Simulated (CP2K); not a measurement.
# PH3 (phosphine) at PM3

Aim: the energy change on altering one bond length of PH3 (phosphine) at PM3, from 2 runs. 

Program for the calculation: CP2K 2026.2.

5 further runs of the same task are left out: 3 that didn't finish, 2 set aside as unsound or not needed.

**What was measured.**

NIST CCCBDB quotes, for the gas: dipole moment 0.58 D.

The results are compared with them further down.

## Step 1: The molecule

PH3: 4 atoms, total charge 0, spin state singlet. SMILES: `P`. Geometry: relaxed at PBE0-D4/def2-TZVP.

Bond lengths: P1–H2 1.420 Å, P1–H3 1.420 Å, P1–H4 1.420 Å. Angles: H2–P1–H3 93.1°, H2–P1–H4 93.1°, H3–P1–H4 93.1°.

## Step 2: The energy at PM3

molecule.xyz

```xyz
4

P      0.346000    -0.326500    -0.332800
H      0.630900    -0.034000     1.027000
H     -1.005500    -0.663000    -0.057200
H      0.028700     1.023500    -0.636900
```

mol.inp

```
&FORCE_EVAL
 METHOD QUICKSTEP
 &DFT
  &QS
   METHOD PM3
   EPS_DEFAULT 1.0E-10
   &SE
    &COULOMB
     CUTOFF [angstrom] 50
     RC_RANGE [angstrom] 0
    &END COULOMB
    &EXCHANGE
     CUTOFF [angstrom] 50
     RC_RANGE [angstrom] 0
    &END EXCHANGE
   &END SE
  &END QS
  &POISSON
   PERIODIC NONE
   POISSON_SOLVER ANALYTIC
  &END POISSON
  &SCF
   SCF_GUESS ATOMIC
   EPS_SCF 1.0E-06
   MAX_SCF 150
   ADDED_MOS 8
   &DIAGONALIZATION
    ALGORITHM STANDARD
   &END DIAGONALIZATION
   &MIXING
    METHOD DIRECT_P_MIXING
    ALPHA 0.4
   &END MIXING
  &END SCF
  &PRINT
   &MOMENTS
    PERIODIC F
    REFERENCE COM
    MAX_MOMENT 1
   &END MOMENTS
   &MO ON
    ENERGIES T
    OCCUPATION_NUMBERS T
    NDIGITS 6
    &EACH
     QS_SCF 0
    &END EACH
    ADD_LAST NUMERIC
   &END MO
   &HIRSHFELD OFF
   &END HIRSHFELD
  &END PRINT
 &END DFT
 &SUBSYS
  &CELL
   ABC 9.6 9.7 9.7
   PERIODIC NONE
  &END CELL
  &TOPOLOGY
   COORD_FILE_NAME molecule.xyz
   COORD_FILE_FORMAT XYZ
   &CENTER_COORDINATES
   &END CENTER_COORDINATES
  &END TOPOLOGY
 &END SUBSYS
&END FORCE_EVAL
&GLOBAL
 PROJECT_NAME mol
 RUN_TYPE ENERGY
 PRINT_LEVEL MEDIUM
&END GLOBAL
```

Started as:

```
$ OMP_NUM_THREADS=1 cp2k.psmp -i mol.inp > mol.out 2>&1
```

Standard output:

```text
CP2K| version string:                                       CP2K version 2026.2
[...]
 GLOBAL| Method name                                                        CP2K
[...]
 GLOBAL| Run type                                                         ENERGY
[...]
 *** WARNING in qs_environment.F:2210 :: More added MOs requested than     ***
 *** available. The full set of unoccupied MOs will be used. Use           ***
 *** 'ADDED_MOS -1' to always use all available MOs and to get rid of this ***
[...]
                             - Atoms:                                          4
[...]
                             - Spherical basis functions:                      7
[...]
 Number of electrons:                                                          8
[...]
     1 P_Mix/Diag. 0.40E+00    0.0     0.92762385        -4.5818759110 -4.58E+00
[...]
    13 DIIS/Diag.  0.35E-07    0.0     0.00000019        -6.1405303346 -2.14E-10
  *** SCF run converged in    13 steps ***
  Core-core repulsion energy [eV]:                            132.58397256872217
  Core Hamiltonian energy [eV]:                              -220.39497678761867
  Two-electron integral energy [eV]:                         -158.56264759749368
  Electronic energy [eV]:                                    -299.67630058636553
  Total energy [eV]:                                         -167.09232801764335
  Atomic reference energy [eV]:                               167.23423123795041
  Heat of formation [kcal/mol]:                                 3.27236625866040
[...]
 SE_DIPOLE| Moment [Debye]          0.57892178      -0.54645441      -0.55664454
 SE_DIPOLE| Derivative [a.u.]       0.00000000       0.00000000       0.00000000
 ENERGY| Total FORCE_EVAL ( QS ) energy [hartree]             -6.140530334600539
[...]
```

Run time: 0.76 s. Hardware: 1 thread of AMD EPYC 9R45 (Zen 5), shared host; peak memory 0.19 GiB.

## Step 3: The distorted shape at the same level

molecule.xyz

```xyz
4

P      0.504648    -1.001493    -0.180752
H      0.789548    -0.708993     1.179048
H     -0.846852    -1.337993     0.094848
H      0.028700     1.023500    -0.636900
```

job.inp

```
&GLOBAL
    PROJECT job
    RUN_TYPE ENERGY
    PRINT_LEVEL MEDIUM
&END GLOBAL
&FORCE_EVAL
    METHOD QS
    &DFT
        CHARGE 0
        MULTIPLICITY 1
        &QS
            METHOD PM3
            EPS_DEFAULT 1.0E-10
            &SE
                &COULOMB
                    CUTOFF [angstrom] 50
                    RC_RANGE [angstrom] 0
                &END COULOMB
                &EXCHANGE
                    CUTOFF [angstrom] 50
                    RC_RANGE [angstrom] 0
                &END EXCHANGE
            &END SE
        &END QS
        &POISSON
            PERIODIC NONE
            POISSON_SOLVER ANALYTIC
        &END POISSON
        &SCF
            SCF_GUESS ATOMIC
            EPS_SCF 1.0E-06
            MAX_SCF 150
            ADDED_MOS 8
            &DIAGONALIZATION
                ALGORITHM STANDARD
            &END DIAGONALIZATION
            &MIXING
                METHOD DIRECT_P_MIXING
                ALPHA 0.4
            &END MIXING
        &END SCF
        &PRINT
            &MOMENTS
                PERIODIC F
                REFERENCE COM
                MAX_MOMENT 1
            &END MOMENTS
            &MO ON
                ENERGIES T
                OCCUPATION_NUMBERS T
                NDIGITS 6
                &EACH
                    QS_SCF 0
                &END EACH
                ADD_LAST NUMERIC
            &END MO
            &HIRSHFELD OFF
            &END HIRSHFELD
        &END PRINT
    &END DFT
    &SUBSYS
        &CELL
            ABC [angstrom] 9.6 10.4 9.8
            PERIODIC NONE
        &END CELL
        &TOPOLOGY
            COORD_FILE_NAME molecule.xyz
            COORD_FILE_FORMAT XYZ
            &CENTER_COORDINATES
            &END CENTER_COORDINATES
        &END TOPOLOGY
    &END SUBSYS
&END FORCE_EVAL
```

Started as:

```
$ OMP_NUM_THREADS=1 cp2k.psmp -i job.inp -o job.out
```

Standard output:

```text
CP2K| version string:                                       CP2K version 2026.2
[...]
 GLOBAL| Method name                                                        CP2K
[...]
 GLOBAL| Run type                                                         ENERGY
[...]
 *** WARNING in qs_environment.F:2210 :: More added MOs requested than     ***
 *** available. The full set of unoccupied MOs will be used. Use           ***
 *** 'ADDED_MOS -1' to always use all available MOs and to get rid of this ***
[...]
                             - Atoms:                                          4
[...]
                             - Spherical basis functions:                      7
[...]
 Number of electrons:                                                          8
[...]
     1 P_Mix/Diag. 0.40E+00    0.0     0.93282502        -4.6417588662 -4.64E+00
[...]
    16 DIIS/Diag.  0.72E-07    0.0     0.00000035        -6.0514491004 -5.37E-12
  *** SCF run converged in    16 steps ***
  Core-core repulsion energy [eV]:                            120.82064832317359
  Core Hamiltonian energy [eV]:                              -219.14481182755782
  Two-electron integral energy [eV]:                         -132.68828171144261
  Electronic energy [eV]:                                    -285.48895268327914
  Total energy [eV]:                                         -164.66830436010551
  Atomic reference energy [eV]:                               167.23423123795041
  Heat of formation [kcal/mol]:                                59.17168418785865
[...]
 SE_DIPOLE| Moment [Debye]          0.55283618       0.12230944      -0.90523507
 SE_DIPOLE| Derivative [a.u.]       0.00000000       0.00000000       0.00000000
 ENERGY| Total FORCE_EVAL ( QS ) energy [hartree]             -6.051449100426050
[...]
```

It took 0.74 s on 1 thread of AMD EPYC 9R45 (Zen 5), shared host; peak memory 0.19 GiB.

## Step 4: Outcome

Level: PM3.

| quantity | value |
| --- | --- |
| first shape: total energy | -6.14053 Eh |
| first shape: dipole moment | 0.97 D |
| first shape: HOMO energy | -9.18 eV |
| first shape: LUMO energy | 1.38 eV |
| first shape: HOMO–LUMO gap | 10.56 eV |
| first shape: heat of formation | 3.3 kcal/mol |
| distorted shape: total energy | -6.05145 Eh |
| distorted shape: dipole moment | 1.07 D |
| distorted shape: HOMO energy | -9.41 eV |
| distorted shape: LUMO energy | -0.55 eV |
| distorted shape: HOMO–LUMO gap | 8.85 eV |
| distorted shape: heat of formation | 59.2 kcal/mol |
| energy change with the P1–H4 bond stretched from 1.420 to 2.130 Å | 2.424 eV |

One bond (distorted shape) is far stretched, which a spin-restricted single reference describes badly. With the P1–H4 bond stretched from 1.420 to 2.130 Å the energy rises by 2.42 eV (234 kJ/mol). The first shape isn't relaxed at this level, so the change isn't measured from a minimum. A restricted reference can't describe the breaking bond well at this length. The measured dipole moment is 0.58 D (NIST CCCBDB); the computed value is 0.39 D (67 %) too high.
